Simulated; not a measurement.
With DFT-PBE with PAW potentials, PtSe$_{2}$ in the CdI2 type structure (P-3m1) relaxes to a = 3.752 Å, c = 6.478 Å. Pt has 6 nearest neighbours from 2.53 Å (octahedral); Se has 3 nearest neighbours from 2.53 Å (trigonal pyramidal). Its formation energy from the elements is -0.40 eV/atom, with no fitted shifts.

It is gapped at this level: 0.81 eV (indirect).

Measured, for comparison: gap (eV) 0.00 [semimetal, ARPES; temperature not stated; as given in Two-dimensional noble-metal chalcogenides and phosphochalcogenides, Angew. Chem. Int. Ed. (2020), anie201914886, PMC7463173] against 0.81 (no spin–orbit coupling); a (Å) 3.727 [temperature not stated; as given in Torbjörn Björkman, The Journal of Chemical Physics (2014), arXiv:1406.2436] against 3.752; c (Å) 5.074 [temperature not stated; as given in Torbjörn Björkman, The Journal of Chemical Physics (2014), arXiv:1406.2436] against 6.478 (so far off that another phase or state, or a fault of the measured value, is possible). The calculation is for a static lattice.

Symmetry was held in the PBE relaxation. The run is not spin-polarised. The volume lies over 15 % above that of the usual cell of this phase: another minimum, or an error of the functional. A crystal of weakly bound layers computed without a dispersion correction: the cell and the soft elastic constants depend strongly on that. The references are the lowest solids computed at this level, not always the standard phases. Spin–orbit coupling is left out wherever it is not named.

Potentials: the earlier of the program's two PAW sets.
